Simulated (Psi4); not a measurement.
# NH (imidogen): U-wB97X/aug-cc-pVTZ

Aim: the vertical ionisation energy of NH (imidogen) at U-wB97X/aug-cc-pVTZ, from 2 runs. 

The calculation is run with Psi4 1.11.

2 further runs of the same task are left out: 2 set aside as unsound or not needed.

**Experimental background.**

Q: What is the bond length?
A: The isotope-independent Born–Oppenheimer equilibrium distance is 103.606721 ± 0.000013 pm, derived from a Dunham analysis of rotational and ro-vibrational data for NH, ¹⁵NH, ND and ¹⁵ND [1].

Q: What are the rotational constants of ¹⁵ND?
A: Millimetre and submillimetre-wave spectroscopy of a discharge in ¹⁵N₂, D₂ and argon, in a cell cooled by liquid nitrogen, gives B₀ = 261083.4809 ± 0.0096 MHz and B₁ = 253597.797 ± 0.024 MHz, with 1σ statistical errors [1]. Zero-point motion places B₀ about 1.4 % below the equilibrium constant, as half the step from B₀ to B₁ shows.

Q: How large is the spin-spin splitting?
A: For ¹⁵ND in v = 0, the same spectra give the electron spin-spin parameter λ₀ = 27544.852 ± 0.022 MHz [1]; the zero-field splitting D is 2λ.

Q: What are the hyperfine constants?
A: In v = 0 of ¹⁵ND, the Fermi contact constants b_F are −26.519 ± 0.020 MHz for ¹⁵N and −10.062 ± 0.021 MHz for D, and the dipolar constants c are 95.154 ± 0.056 MHz and 14.236 ± 0.078 MHz [1]. The deuterium quadrupole coupling eQq is 0.271 ± 0.093 MHz [1], so its 1σ error is about a third of the value.

Q: Where does NH emit?
A: A peak at 336.0 nm in the optical emission of an Ar/H₂/N₂ hollow cathode discharge is attributed, with reference to earlier work, to the A ³Π–X ³Σ⁻ band [2]. It is the position of an emission band, not a vertical excitation energy.

Sources

[1] "The rotational spectrum of $^{15}$ND. Isotopic-independent Dunham-type analysis of the imidogen radical" (2018, arXiv:1811.02370)
[2] "Generation of Ammonia in a Pulsed Hollow Cathode Discharge Operated in an Ar/H2/N2 Gas Mixture Detected by Fourier Transform Infrared" (2024, doi:10.1021/acssuschemeng.4c08054)

This is context; the session makes no direct comparison.

### Step 1. The molecule

NH has 2 atoms, charge 0, and is taken as a triplet. As SMILES, `[NH]`. Geometry: the measured bond length.

Bond lengths: N1–H2 1.036 Å.

### Step 2. Energy and gradient at U-wB97X/aug-cc-pVTZ

Input file hn.py:

```python
import psi4

psi4.set_memory(1600000000)
psi4.set_num_threads(1)
psi4.core.set_output_file('hn.out', False)

m = psi4.geometry("""
0 3
N
H 1 1.03621
symmetry c1
no_reorient
no_com
""")

options = {'basis': 'aug-cc-pVTZ', 'reference': 'uks', 'puream': True, 'e_convergence': 1e-09, 'd_convergence': 1e-08, 'scf_type': 'pk', 'dft_radial_points': 99, 'dft_spherical_points': 590, 'maxiter': 200}
psi4.set_options(options)

e_tot, wfn = psi4.gradient("WB97X", return_wfn=True)
psi4.oeprop(wfn, "DIPOLE", "LOWDIN_CHARGES", "QUADRUPOLE", title="WB97X")
print('gradient / Eh bohr^-1')
print(e_tot.np.round(6))
print(f'energy = {wfn.energy():.10f} Eh')
```

Command:

```sh
python hn.py
```

hn.out:

```text
[...]
  Running in c1 symmetry.
[...]
  Nuclear repulsion =    3.574797072687968
[...]
  Multiplicity = 3
[...]
  Nalpha       = 5
  Nbeta        = 3
[...]
    Number of basis functions: 69
[...]
   @UKS iter   1:   -55.19946403936149   -6.85045e-01   3.40725e-03 DIIS/ADIIS
[...]
   @UKS iter  10:   -55.22539814666976   -4.57590e-12   4.11314e-09 DIIS
[...]
   @S^2 Observed:                2.007583532E+00
[...]
    Orbital Energies [Eh]
    ---------------------
    Alpha Occupied:
       1A    -14.469531     2A     -0.975188     3A     -0.519795
       4A     -0.448655     5A     -0.448655
    Alpha Virtual:
       6A      0.034185     7A      0.131272     8A      0.131272
       9A      0.133453    10A      0.158562    11A      0.231701
      12A      0.268056    13A      0.268056    14A      0.393085
      15A      0.443771    16A      0.443771    17A      0.480079
      18A      0.536070    19A      0.536070    20A      0.696956
      21A      0.696956    22A      0.714504    23A      0.738144
      24A      0.889506    25A      0.889506    26A      0.908621
[...]
  @UKS Final Energy:   -55.22539814666976
   => Energetics <=
    Nuclear Repulsion Energy =              3.5747970726879683
    One-Electron Energy =                 -81.6342892285233859
    Two-Electron Energy =                  27.8467390657291567
    DFT Exchange-Correlation Energy =      -5.0126450565635059
    Empirical Dispersion Energy =           0.0000000000000000
    VV10 Nonlocal Energy =                  0.0000000000000000
    Total Energy =                        -55.2253981466697681
[...]
  -Total Gradient:
     Atom            X                  Y                   Z
    ------   -----------------  -----------------  -----------------
       1        0.000000000000    -0.000000000000     0.000168935840
       2        0.000000000000    -0.000000000000    -0.000169405121
[...]
 Multipole Moments:
 ------------------------------------------------------------------------------------
     Multipole            Electronic (a.u.)      Nuclear  (a.u.)        Total (a.u.)
 ------------------------------------------------------------------------------------
 L = 1.  Multiply by 2.5417464519 to convert [e a0] to [Debye]
 Dipole X            :         -0.0000000            0.0000000           -0.0000000
 Dipole Y            :         -0.0000000            0.0000000           -0.0000000
 Dipole Z            :         -0.2889048            0.9063969            0.6174921
 Magnitude           :                                                    0.6174921
 L = 2.  Multiply by 1.3450342976 to convert [e a0^2] to [Debye ang]
 Quadrupole XX       :         -4.7600272            0.0000000           -4.7600272
 Quadrupole XY       :         -0.0000000            0.0000000           -0.0000000
[...]
```

On the terminal:

```text
gradient / Eh bohr^-1
[[ 0.       -0.        0.000169]
 [ 0.       -0.       -0.000169]]
energy = -55.2253981467 Eh
```

Run time: 14 s. Hardware: 1 thread of AMD EPYC 7R43 (Zen 3), shared host; peak memory 0.51 GiB.

### Step 3. The doublet cation: the energy at U-wB97X/aug-cc-pVTZ

Input file hn.json:

```json
{
  "schema_name": "qcschema_input",
  "schema_version": 1,
  "molecule": {
    "schema_name": "qcschema_molecule",
    "schema_version": 2,
    "symbols": ["N", "H"],
    "geometry": [0.0, 0.0, 0.0, 0.0, 0.0, 1.95815311],
    "molecular_charge": 1,
    "molecular_multiplicity": 2,
    "fix_symmetry": "c1",
    "fix_com": true,
    "fix_orientation": true
  },
  "driver": "energy",
  "model": {
    "method": "wb97x",
    "basis": "aug-cc-pVTZ"
  },
  "keywords": {
    "reference": "uks",
    "puream": true,
    "e_convergence": 1e-09,
    "d_convergence": 1e-08,
    "scf_type": "pk",
    "dft_radial_points": 99,
    "dft_spherical_points": 590,
    "maxiter": 200,
    "scf_properties": ["MULLIKEN_CHARGES", "DIPOLE", "WIBERG_LOWDIN_INDICES"]
  }
}
```

Command:

```sh
psi4 --qcschema hn.json -n 1 --memory 1600MB
```

stdout:

```text
[...]
  Running in c1 symmetry.
[...]
  Nuclear repulsion =    3.574797069877748
[...]
  Multiplicity = 2
[...]
  Nalpha       = 4
  Nbeta        = 3
[...]
    Number of basis functions: 69
[...]
   @UKS iter   1:   -54.69000974394196   -1.75590e-01   3.31225e-03 DIIS/ADIIS
[...]
   @UKS iter   9:   -54.72638158673175   -2.06271e-11   4.74322e-09 DIIS
[...]
   @S^2 Observed:                7.525193396E-01
[...]
    Orbital Energies [Eh]
    ---------------------
    Alpha Occupied:
       1A    -15.044225     2A     -1.424493     3A     -0.968479
       4A     -0.919200
    Alpha Virtual:
       5A     -0.543601     6A     -0.170549     7A     -0.076709
       8A     -0.071074     9A     -0.067889    10A     -0.045925
      11A      0.001287    12A      0.042001    13A      0.042054
      14A      0.151942    15A      0.166867    16A      0.168261
      17A      0.227630    18A      0.273480    19A      0.274747
      20A      0.389349    21A      0.399700    22A      0.418801
      23A      0.453001    24A      0.614763    25A      0.615147
[...]
  @UKS Final Energy:   -54.72638158673175
   => Energetics <=
    Nuclear Repulsion Energy =              3.5747970698777483
    One-Electron Energy =                 -77.6802403412753932
    Two-Electron Energy =                  24.1894276521052660
    DFT Exchange-Correlation Energy =      -4.8103659674393739
    Empirical Dispersion Energy =           0.0000000000000000
    VV10 Nonlocal Energy =                  0.0000000000000000
    Total Energy =                        -54.7263815867317547
[...]
 Multipole Moments:
 ------------------------------------------------------------------------------------
     Multipole            Electronic (a.u.)      Nuclear  (a.u.)        Total (a.u.)
 ------------------------------------------------------------------------------------
 L = 1.  Multiply by 2.5417464519 to convert [e a0] to [Debye]
 Dipole X            :          0.0000000            0.0000000            0.0000000
 Dipole Y            :          0.0000000            0.0000000            0.0000000
 Dipole Z            :         -1.0471003            1.9581531            0.9110528
 Magnitude           :                                                    0.9110528
[...]
  Mulliken Charges: (a.u.)
   Center  Symbol    Alpha    Beta     Spin     Total
       1     N     3.68871  2.69145  0.99726  0.61985
       2     H     0.31129  0.30855  0.00274  0.38015
   Total alpha =  4.00000, Total beta =  3.00000, Total charge =  1.00000
  Wiberg Bond Indices using Orthogonal Lowdin Orbitals:
  Total Bond Index:
  Irrep: 1 Size: 2 x 2
                 1                   2
[...]
```

The result, in JSON:

```text
{
 "driver": "energy",
 "model": {
  "method": "wb97x",
  "basis": "aug-cc-pVTZ"
 },
 "success": true,
 "return_result": -54.726381586731755,
 "properties": {
  "calcinfo_nbasis": 69,
  "calcinfo_nmo": 69,
  "calcinfo_nalpha": 4,
  "calcinfo_nbeta": 3,
  "calcinfo_natom": 2,
  "nuclear_repulsion_energy": 3.5747970698777483,
  "return_energy": -54.726381586731755,
  "scf_one_electron_energy": -77.6802403412754,
  "scf_two_electron_energy": 24.189427652105266,
  "scf_xc_energy": -4.810365967439374,
  "scf_dipole_moment": [4.0266515217005654e-16, 8.904260040465098e-16, 0.9110528363727255],
  "scf_total_energy": -54.726381586731755,
  "scf_iterations": 9
 }
}
```

Wall time 9.9 s (1 thread of AMD EPYC 7R43 (Zen 3), shared host); peak memory 0.52 GiB.

### Step 4. Outcome

At U-wB97X/aug-cc-pVTZ:

```
                                          quantity         value
                          triplet NH: total energy  -55.22540 Eh
                         triplet NH: dipole moment        1.57 D
    triplet NH: HOMO energy (highest over α and β)     -12.21 eV
     triplet NH: LUMO energy (lowest over α and β)      -0.35 eV
                                  triplet NH: ⟨S²⟩         2.008
              triplet NH: largest force on an atom    0.009 eV/Å
                      doublet cation: total energy  -54.72638 Eh
doublet cation: HOMO energy (highest over α and β)     -25.01 eV
 doublet cation: LUMO energy (lowest over α and β)     -14.79 eV
                              doublet cation: ⟨S²⟩         0.753
vertical ionisation energy (to the doublet cation)     13.579 eV
```

In words: Removing an electron at fixed nuclei costs 13.58 eV (313 kcal/mol).
